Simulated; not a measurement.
# BSiH₃ (triplet): wB97M-V, B2PLYP, RPA-PBE over a scan of the distance B1–H4 along a hydrogen transfer, cc-pVDZ

How well do these functionals follow the top wave-function level for BSiH₃ (triplet) over a scan of the distance B1–H4 along a hydrogen transfer?

Method: cc-pVDZ, all electrons in the functionals, frozen cores in the correlation of double hybrids and RPA; program: unnamed code, Gaussian basis.

The runs, in order: wB97M-V, B2PLYP, RPA-PBE, at 1.110 Å; 1.194 Å; 1.241 Å; 1.288 Å; 1.336 Å; 1.383 Å; 1.430 Å; 1.478 Å; 1.525 Å.

12 further runs of the same task are left out: 4 for a known fault of the program, 6 that didn't finish, 2 set aside as unsound or not needed.

### 1 What is computed

The geometry derives from fragments relaxed apart (PBE0/def2-TZVP) and kept rigid, so it is no stationary point. A hydrogen atom is moved between rigid fragments.

5 atoms, charge 0, spin multiplicity 3.

Atoms are counted from 1 here; the program's logs count them from 0.

Bond lengths: B1–H2 1.193 Å, B1–H3 1.193 Å, B1–H4 1.193 Å. Angles: H2–B1–H3 120.0°, H2–B1–H4 120.0°, H3–B1–H4 120.0°.

As a file:

```xyz
5
BH3Si
B    -1.9865    0.0000    0.0000
H    -2.5832    1.0336    0.0000
H    -2.5832   -1.0336    0.0000
H    -0.7930    0.0000    0.0000
Si    0.9785    0.0000    0.0000
```

No dispersion term is added; wB97M-V holds VV10 nonlocal correlation.

The geometry shown and the zero of energy belong to the point 1.194 Å. The yardstick, UCCSDT(Q), and other wave-function levels (R restricted, U unrestricted, valence and pair active spaces) come from earlier runs.

### 2 wB97M-V, 1.110 Å

in.yaml

```yaml
crystal:
  periodic: [false, false, false]
  atoms:
    - {symbol: B, position_ang: [-1.984464, 0.000000, 0.000000]}
    - {symbol: H, position_ang: [-2.581198, 1.033571, 0.000000]}
    - {symbol: H, position_ang: [-2.581198, -1.033571, 0.000000]}
    - {symbol: H, position_ang: [-0.874464, 0.000000, 0.000000]}
    - {symbol: Si, position_ang: [0.980536, 0.000000, 0.000000]}
basis:
  gaussian: {orbitals: cc-pVDZ}
magnetization: {spin_polarized: true, initial_magnetization: 2}
hamiltonian: {xc: {name: wB97M-V}}
output: {forces: true, orbitals: {seedname: orbitals}}
```

The run is started by

```
dft run in.yaml --threads 1 --pin off --events-out ev --progress --plain --max-ram 2393MiB
```

The program printed:

```text
Functional definition: wB97M-V
  name "wB97M-V"
  cite "Mardirossian & Head-Gordon, J. Chem. Phys. 144, 214110 (2016) doi:10.1063/1.4952647"
  cite "Becke, J. Chem. Phys. 107, 8554 (1997) doi:10.1063/1.475007"
  cite "Vydrov & Van Voorhis, J. Chem. Phys. 133, 244103 (2010) doi:10.1063/1.3521275"
  # Of w^i u^j: cxij and so on, Table III.
  parameter omega = 0.3/bohr
  parameter cx = 0.15
  parameter cx01 = 1.007
  parameter cx10 = 0.259
  parameter css00 = 0.443
  parameter css04 = -1.437
  parameter css10 = -4.535
  parameter css20 = -3.390
  parameter css43 = 4.278
  parameter cos00 = 1.000
  parameter cos10 = 1.358
  parameter cos20 = 2.924
  parameter cos21 = -8.812
  parameter cos60 = -1.390
  parameter cos61 = 9.142
  parameter b = 6.0
  parameter c = 0.01
  gx(w, u) = 1 - cx + cx01*u + cx10*w
  gss(w, u) = css00 + css04*u^4 + css10*w + css20*w^2 + css43*w^4*u^3
  gos(w, u) = cos00 + cos10*w + (cos20 + cos21*u)*w^2 + (cos60 + cos61*u)*w^6
  exchange = spin_sum(e_x_unif_sr(omega)*gx(b97_w, b97_u_x)) + cx*exact_x_sr(omega) + exact_x_lr(omega)
  correlation = spin_sum(e_c_pw_mod_same_spin*gss(b97_w, b97_u_same))
      + integral(e_c_pw_mod_opposite_spin*gos(b97_w_opposite, b97_u_opposite)) + vv10(b, c)
445 factors; integrals over basis functions are off by at most 1.2e-3 eV
169 factors; integrals over basis functions are off by at most 1.8e-5 eV
mean field evaluation 1: about -8593.9183 eV, gradient 1.4e1 eV
mean field evaluation 2: about -8594.9734 eV, gradient 1.3e1 eV
mean field evaluation 4: about -8596.4429 eV, gradient 1.1e0 eV
mean field evaluation 8: about -8596.5952 eV, gradient 1.6e-1 eV
mean field evaluation 16: about -8596.5959 eV, gradient 3.9e-4 eV
mean field -8596.59593305 eV, -315.9190735575 hartree, gradient 1.9e-5 eV, S^2 2.001992; 2 other end points of the search recorded, 0 dependent functions left out
the calculation of the forces begins
reference -8596.59596638 eV, -315.9190747823 hartree; 12, 10 occupied and 35, 37 virtual orbitals, 445 factors
Total energy: -8596.59596638 eV, -315.9190747823 hartree
Atom 0 at    -1.984464     0.000000     0.000000 Å, force    -3.153827     0.000000     0.000000 eV/Å
Atom 1 at    -2.581198     1.033571     0.000000 Å, force     0.121868     0.151729    -0.000000 eV/Å
Atom 2 at    -2.581198    -1.033571     0.000000 Å, force     0.121868    -0.151729     0.000000 eV/Å
Atom 3 at    -0.874464     0.000000     0.000000 Å, force     2.733689     0.000000    -0.000000 eV/Å
Atom 4 at     0.980536     0.000000     0.000000 Å, force     0.176403    -0.000000     0.000000 eV/Å
Dipole moment:    -0.215701     0.000000     0.000000 e Å
```

Run time: 2.5 s. Hardware: 1 thread of AMD EPYC 9R45, shared host.

From the report: ⟨S²⟩ of the determinant 2.002 (pure triplet: 2.00).

### 3 wB97M-V, 1.194 Å

in.yaml

```yaml
crystal:
  periodic: [false, false, false]
  atoms:
    - {symbol: B, position_ang: [-1.986471, 0.000000, 0.000000]}
    - {symbol: H, position_ang: [-2.583204, 1.033571, 0.000000]}
    - {symbol: H, position_ang: [-2.583204, -1.033571, 0.000000]}
    - {symbol: H, position_ang: [-0.793006, 0.000000, 0.000000]}
    - {symbol: Si, position_ang: [0.978529, 0.000000, 0.000000]}
basis:
  gaussian: {orbitals: cc-pVDZ}
magnetization: {spin_polarized: true, initial_magnetization: 2}
hamiltonian: {xc: {name: wB97M-V}}
output: {orbitals: {seedname: orbitals}}
```

The command is unchanged.

The program printed (excerpt; [...] marks lines left out):

```text
Functional definition: wB97M-V
  name "wB97M-V"
  cite "Mardirossian & Head-Gordon, J. Chem. Phys. 144, 214110 (2016) doi:10.1063/1.4952647"
  cite "Becke, J. Chem. Phys. 107, 8554 (1997) doi:10.1063/1.475007"
  cite "Vydrov & Van Voorhis, J. Chem. Phys. 133, 244103 (2010) doi:10.1063/1.3521275"
  # Of w^i u^j: cxij and so on, Table III.
[...]
  gx(w, u) = 1 - cx + cx01*u + cx10*w
[...]
446 factors; integrals over basis functions are off by at most 1.2e-3 eV
169 factors; integrals over basis functions are off by at most 1.7e-5 eV
[...]
mean field -8596.70448093 eV, -315.9230626186 hartree, gradient 2.2e-5 eV, S^2 2.002252; 2 other end points of the search recorded, 0 dependent functions left out
reference -8596.70451428 eV, -315.9230638443 hartree; 12, 10 occupied and 35, 37 virtual orbitals, 446 factors
Total energy: -8596.70451428 eV, -315.9230638443 hartree
```

Wall time 2.3 s (1 thread of AMD EPYC 9R45, shared host).

From the report: ⟨S²⟩ of the determinant 2.002 (pure triplet: 2.00).

### 4 wB97M-V, 1.241 Å

in.yaml

```yaml
crystal:
  periodic: [false, false, false]
  atoms:
    - {symbol: B, position_ang: [-1.987614, 0.000000, 0.000000]}
    - {symbol: H, position_ang: [-2.584347, 1.033571, 0.000000]}
    - {symbol: H, position_ang: [-2.584347, -1.033571, 0.000000]}
    - {symbol: H, position_ang: [-0.746614, 0.000000, 0.000000]}
    - {symbol: Si, position_ang: [0.977386, 0.000000, 0.000000]}
basis:
  gaussian: {orbitals: cc-pVDZ}
magnetization: {spin_polarized: true, initial_magnetization: 2}
hamiltonian: {xc: {name: wB97M-V}}
output: {forces: true, orbitals: {seedname: orbitals}}
```

Launched as before.

The program printed:

```text
Functional definition: wB97M-V
  name "wB97M-V"
  cite "Mardirossian & Head-Gordon, J. Chem. Phys. 144, 214110 (2016) doi:10.1063/1.4952647"
  cite "Becke, J. Chem. Phys. 107, 8554 (1997) doi:10.1063/1.475007"
  cite "Vydrov & Van Voorhis, J. Chem. Phys. 133, 244103 (2010) doi:10.1063/1.3521275"
  # Of w^i u^j: cxij and so on, Table III.
  parameter omega = 0.3/bohr
  parameter cx = 0.15
  parameter cx01 = 1.007
  parameter cx10 = 0.259
  parameter css00 = 0.443
  parameter css04 = -1.437
  parameter css10 = -4.535
  parameter css20 = -3.390
  parameter css43 = 4.278
  parameter cos00 = 1.000
  parameter cos10 = 1.358
  parameter cos20 = 2.924
  parameter cos21 = -8.812
  parameter cos60 = -1.390
  parameter cos61 = 9.142
  parameter b = 6.0
  parameter c = 0.01
  gx(w, u) = 1 - cx + cx01*u + cx10*w
  gss(w, u) = css00 + css04*u^4 + css10*w + css20*w^2 + css43*w^4*u^3
  gos(w, u) = cos00 + cos10*w + (cos20 + cos21*u)*w^2 + (cos60 + cos61*u)*w^6
  exchange = spin_sum(e_x_unif_sr(omega)*gx(b97_w, b97_u_x)) + cx*exact_x_sr(omega) + exact_x_lr(omega)
  correlation = spin_sum(e_c_pw_mod_same_spin*gss(b97_w, b97_u_same))
      + integral(e_c_pw_mod_opposite_spin*gos(b97_w_opposite, b97_u_opposite)) + vv10(b, c)
446 factors; integrals over basis functions are off by at most 1.2e-3 eV
169 factors; integrals over basis functions are off by at most 1.7e-5 eV
mean field evaluation 1: about -8594.9178 eV, gradient 1.1e1 eV
mean field evaluation 2: about -8595.6734 eV, gradient 9.8e0 eV
mean field evaluation 4: about -8596.5489 eV, gradient 9.3e-1 eV
mean field evaluation 8: about -8596.6756 eV, gradient 1.5e-1 eV
mean field evaluation 16: about -8596.6769 eV, gradient 8.8e-4 eV
mean field -8596.67689113 eV, -315.9220487121 hartree, gradient 2.5e-5 eV, S^2 2.002414; 2 other end points of the search recorded, 0 dependent functions left out
the calculation of the forces begins
reference -8596.67692450 eV, -315.9220499384 hartree; 12, 10 occupied and 35, 37 virtual orbitals, 446 factors
Total energy: -8596.67692450 eV, -315.9220499384 hartree
Atom 0 at    -1.987614     0.000000     0.000000 Å, force     0.096793    -0.000000     0.000000 eV/Å
Atom 1 at    -2.584347     1.033571     0.000000 Å, force     0.255412     0.201579    -0.000000 eV/Å
Atom 2 at    -2.584347    -1.033571     0.000000 Å, force     0.255412    -0.201579     0.000000 eV/Å
Atom 3 at    -0.746614     0.000000     0.000000 Å, force    -1.152150    -0.000000     0.000000 eV/Å
Atom 4 at     0.977386     0.000000     0.000000 Å, force     0.544533    -0.000000     0.000000 eV/Å
Dipole moment:    -0.308184    -0.000000     0.000000 e Å
```

Wall time 2.7 s (1 thread of AMD EPYC 9R45, shared host).

From the report: ⟨S²⟩ of the determinant 2.002 (pure triplet: 2.00).

From 1.194 Å: +0.028 eV.

### 5 wB97M-V, 1.288 Å

in.yaml

```yaml
crystal:
  periodic: [false, false, false]
  atoms:
    - {symbol: B, position_ang: [-1.988744, 0.000000, 0.000000]}
    - {symbol: H, position_ang: [-2.585477, 1.033571, 0.000000]}
    - {symbol: H, position_ang: [-2.585477, -1.033571, 0.000000]}
    - {symbol: H, position_ang: [-0.700744, 0.000000, 0.000000]}
    - {symbol: Si, position_ang: [0.976256, 0.000000, 0.000000]}
basis:
  gaussian: {orbitals: cc-pVDZ}
magnetization: {spin_polarized: true, initial_magnetization: 2}
hamiltonian: {xc: {name: wB97M-V}}
output: {forces: true, orbitals: {seedname: orbitals}}
```

Launched as before.

The program printed:

```text
Functional definition: wB97M-V
  name "wB97M-V"
  cite "Mardirossian & Head-Gordon, J. Chem. Phys. 144, 214110 (2016) doi:10.1063/1.4952647"
  cite "Becke, J. Chem. Phys. 107, 8554 (1997) doi:10.1063/1.475007"
  cite "Vydrov & Van Voorhis, J. Chem. Phys. 133, 244103 (2010) doi:10.1063/1.3521275"
  # Of w^i u^j: cxij and so on, Table III.
  parameter omega = 0.3/bohr
  parameter cx = 0.15
  parameter cx01 = 1.007
  parameter cx10 = 0.259
  parameter css00 = 0.443
  parameter css04 = -1.437
  parameter css10 = -4.535
  parameter css20 = -3.390
  parameter css43 = 4.278
  parameter cos00 = 1.000
  parameter cos10 = 1.358
  parameter cos20 = 2.924
  parameter cos21 = -8.812
  parameter cos60 = -1.390
  parameter cos61 = 9.142
  parameter b = 6.0
  parameter c = 0.01
  gx(w, u) = 1 - cx + cx01*u + cx10*w
  gss(w, u) = css00 + css04*u^4 + css10*w + css20*w^2 + css43*w^4*u^3
  gos(w, u) = cos00 + cos10*w + (cos20 + cos21*u)*w^2 + (cos60 + cos61*u)*w^6
  exchange = spin_sum(e_x_unif_sr(omega)*gx(b97_w, b97_u_x)) + cx*exact_x_sr(omega) + exact_x_lr(omega)
  correlation = spin_sum(e_c_pw_mod_same_spin*gss(b97_w, b97_u_same))
      + integral(e_c_pw_mod_opposite_spin*gos(b97_w_opposite, b97_u_opposite)) + vv10(b, c)
446 factors; integrals over basis functions are off by at most 1.2e-3 eV
169 factors; integrals over basis functions are off by at most 1.7e-5 eV
mean field evaluation 1: about -8595.1173 eV, gradient 1.0e1 eV
mean field evaluation 2: about -8595.7736 eV, gradient 8.8e0 eV
mean field evaluation 4: about -8596.4817 eV, gradient 8.4e-1 eV
mean field evaluation 8: about -8596.5971 eV, gradient 1.6e-1 eV
mean field evaluation 16: about -8596.5990 eV, gradient 8.3e-4 eV
mean field -8596.59896294 eV, -315.9191849038 hartree, gradient 3.0e-5 eV, S^2 2.002582; 2 other end points of the search recorded, 0 dependent functions left out
the calculation of the forces begins
reference -8596.59899633 eV, -315.9191861309 hartree; 12, 10 occupied and 35, 37 virtual orbitals, 446 factors
Total energy: -8596.59899633 eV, -315.9191861309 hartree
Atom 0 at    -1.988744     0.000000     0.000000 Å, force     0.773315    -0.000000    -0.000000 eV/Å
Atom 1 at    -2.585477     1.033571     0.000000 Å, force     0.307872     0.222032     0.000000 eV/Å
Atom 2 at    -2.585477    -1.033571     0.000000 Å, force     0.307872    -0.222032    -0.000000 eV/Å
Atom 3 at    -0.700744     0.000000     0.000000 Å, force    -2.139075     0.000000    -0.000000 eV/Å
Atom 4 at     0.976256     0.000000     0.000000 Å, force     0.750016     0.000000    -0.000000 eV/Å
Dipole moment:    -0.339920    -0.000000     0.000000 e Å
```

Run time: 2.9 s. Hardware: 1 thread of AMD EPYC 9R45, shared host.

From the report: ⟨S²⟩ of the determinant 2.003 (pure triplet: 2.00).

From 1.194 Å: +0.106 eV.

### 6 wB97M-V, 1.336 Å

in.yaml

```yaml
crystal:
  periodic: [false, false, false]
  atoms:
    - {symbol: B, position_ang: [-1.989898, 0.000000, 0.000000]}
    - {symbol: H, position_ang: [-2.586632, 1.033571, 0.000000]}
    - {symbol: H, position_ang: [-2.586632, -1.033571, 0.000000]}
    - {symbol: H, position_ang: [-0.653898, 0.000000, 0.000000]}
    - {symbol: Si, position_ang: [0.975102, 0.000000, 0.000000]}
basis:
  gaussian: {orbitals: cc-pVDZ}
magnetization: {spin_polarized: true, initial_magnetization: 2}
hamiltonian: {xc: {name: wB97M-V}}
output: {orbitals: {seedname: orbitals}}
```

Same command.

The program printed (excerpt; [...] marks lines left out):

```text
Functional definition: wB97M-V
  name "wB97M-V"
  cite "Mardirossian & Head-Gordon, J. Chem. Phys. 144, 214110 (2016) doi:10.1063/1.4952647"
  cite "Becke, J. Chem. Phys. 107, 8554 (1997) doi:10.1063/1.475007"
  cite "Vydrov & Van Voorhis, J. Chem. Phys. 133, 244103 (2010) doi:10.1063/1.3521275"
  # Of w^i u^j: cxij and so on, Table III.
[...]
  gx(w, u) = 1 - cx + cx01*u + cx10*w
[...]
446 factors; integrals over basis functions are off by at most 1.2e-3 eV
169 factors; integrals over basis functions are off by at most 1.6e-5 eV
[...]
mean field -8596.47474017 eV, -315.9146198013 hartree, gradient 3.9e-5 eV, S^2 2.002756; 1 other end points of the search recorded, 0 dependent functions left out
reference -8596.47477357 eV, -315.9146210290 hartree; 12, 10 occupied and 35, 37 virtual orbitals, 446 factors
Total energy: -8596.47477357 eV, -315.9146210290 hartree
```

Run time: 2.4 s. Hardware: 1 thread of AMD EPYC 9R45, shared host.

From the report: ⟨S²⟩ of the determinant 2.003 (pure triplet: 2.00).

From 1.194 Å: +0.230 eV.

### 7 wB97M-V, 1.383 Å

in.yaml

```yaml
crystal:
  periodic: [false, false, false]
  atoms:
    - {symbol: B, position_ang: [-1.991028, 0.000000, 0.000000]}
    - {symbol: H, position_ang: [-2.587762, 1.033571, 0.000000]}
    - {symbol: H, position_ang: [-2.587762, -1.033571, 0.000000]}
    - {symbol: H, position_ang: [-0.608028, 0.000000, 0.000000]}
    - {symbol: Si, position_ang: [0.973972, 0.000000, 0.000000]}
basis:
  gaussian: {orbitals: cc-pVDZ}
magnetization: {spin_polarized: true, initial_magnetization: 2}
hamiltonian: {xc: {name: wB97M-V}}
output: {forces: true, orbitals: {seedname: orbitals}}
```

The command is unchanged.

The program printed:

```text
Functional definition: wB97M-V
  name "wB97M-V"
  cite "Mardirossian & Head-Gordon, J. Chem. Phys. 144, 214110 (2016) doi:10.1063/1.4952647"
  cite "Becke, J. Chem. Phys. 107, 8554 (1997) doi:10.1063/1.475007"
  cite "Vydrov & Van Voorhis, J. Chem. Phys. 133, 244103 (2010) doi:10.1063/1.3521275"
  # Of w^i u^j: cxij and so on, Table III.
  parameter omega = 0.3/bohr
  parameter cx = 0.15
  parameter cx01 = 1.007
  parameter cx10 = 0.259
  parameter css00 = 0.443
  parameter css04 = -1.437
  parameter css10 = -4.535
  parameter css20 = -3.390
  parameter css43 = 4.278
  parameter cos00 = 1.000
  parameter cos10 = 1.358
  parameter cos20 = 2.924
  parameter cos21 = -8.812
  parameter cos60 = -1.390
  parameter cos61 = 9.142
  parameter b = 6.0
  parameter c = 0.01
  gx(w, u) = 1 - cx + cx01*u + cx10*w
  gss(w, u) = css00 + css04*u^4 + css10*w + css20*w^2 + css43*w^4*u^3
  gos(w, u) = cos00 + cos10*w + (cos20 + cos21*u)*w^2 + (cos60 + cos61*u)*w^6
  exchange = spin_sum(e_x_unif_sr(omega)*gx(b97_w, b97_u_x)) + cx*exact_x_sr(omega) + exact_x_lr(omega)
  correlation = spin_sum(e_c_pw_mod_same_spin*gss(b97_w, b97_u_same))
      + integral(e_c_pw_mod_opposite_spin*gos(b97_w_opposite, b97_u_opposite)) + vv10(b, c)
446 factors; integrals over basis functions are off by at most 1.2e-3 eV
169 factors; integrals over basis functions are off by at most 1.6e-5 eV
mean field evaluation 1: about -8595.3068 eV, gradient 8.5e0 eV
mean field evaluation 2: about -8595.7901 eV, gradient 6.8e0 eV
mean field evaluation 4: about -8596.2212 eV, gradient 6.5e-1 eV
mean field evaluation 8: about -8596.3050 eV, gradient 2.8e-1 eV
mean field evaluation 16: about -8596.3141 eV, gradient 1.8e-3 eV
mean field -8596.31411202 eV, -315.9087168256 hartree, gradient 2.1e-5 eV, S^2 2.002917; 3 other end points of the search recorded, 0 dependent functions left out
the calculation of the forces begins
reference -8596.31414544 eV, -315.9087180537 hartree; 12, 10 occupied and 35, 37 virtual orbitals, 446 factors
Total energy: -8596.31414544 eV, -315.9087180537 hartree
Atom 0 at    -1.991028     0.000000     0.000000 Å, force     1.613660    -0.000000    -0.000000 eV/Å
Atom 1 at    -2.587762     1.033571     0.000000 Å, force     0.420759     0.269363    -0.000000 eV/Å
Atom 2 at    -2.587762    -1.033571     0.000000 Å, force     0.420759    -0.269363     0.000000 eV/Å
Atom 3 at    -0.608028     0.000000     0.000000 Å, force    -3.806941     0.000000     0.000000 eV/Å
Atom 4 at     0.973972     0.000000     0.000000 Å, force     1.351764     0.000000    -0.000000 eV/Å
Dipole moment:    -0.395864     0.000000     0.000000 e Å
```

Wall time 2.6 s (1 thread of AMD EPYC 9R45, shared host).

From the report: ⟨S²⟩ of the determinant 2.003 (pure triplet: 2.00).

From 1.194 Å: +0.390 eV.

### 8 wB97M-V, 1.430 Å

in.yaml

```yaml
crystal:
  periodic: [false, false, false]
  atoms:
    - {symbol: B, position_ang: [-1.992158, 0.000000, 0.000000]}
    - {symbol: H, position_ang: [-2.588892, 1.033571, 0.000000]}
    - {symbol: H, position_ang: [-2.588892, -1.033571, 0.000000]}
    - {symbol: H, position_ang: [-0.562158, 0.000000, 0.000000]}
    - {symbol: Si, position_ang: [0.972842, 0.000000, 0.000000]}
basis:
  gaussian: {orbitals: cc-pVDZ}
magnetization: {spin_polarized: true, initial_magnetization: 2}
hamiltonian: {xc: {name: wB97M-V}}
output: {orbitals: {seedname: orbitals}}
```

The command is unchanged.

The program printed (excerpt; [...] marks lines left out):

```text
Functional definition: wB97M-V
  name "wB97M-V"
  cite "Mardirossian & Head-Gordon, J. Chem. Phys. 144, 214110 (2016) doi:10.1063/1.4952647"
  cite "Becke, J. Chem. Phys. 107, 8554 (1997) doi:10.1063/1.475007"
  cite "Vydrov & Van Voorhis, J. Chem. Phys. 133, 244103 (2010) doi:10.1063/1.3521275"
  # Of w^i u^j: cxij and so on, Table III.
[...]
  gx(w, u) = 1 - cx + cx01*u + cx10*w
[...]
446 factors; integrals over basis functions are off by at most 1.3e-3 eV
169 factors; integrals over basis functions are off by at most 1.6e-5 eV
[...]
mean field -8596.11734050 eV, -315.9014856057 hartree, gradient 4.2e-5 eV, S^2 2.003048; 4 other end points of the search recorded, 0 dependent functions left out
reference -8596.11737393 eV, -315.9014868342 hartree; 12, 10 occupied and 35, 37 virtual orbitals, 446 factors
Total energy: -8596.11737393 eV, -315.9014868342 hartree
```

Run time: 2.7 s. Hardware: 1 thread of AMD EPYC 9R45, shared host.

From the report: ⟨S²⟩ of the determinant 2.003 (pure triplet: 2.00).

From 1.194 Å: +0.587 eV.

[end of part 1 of 3]
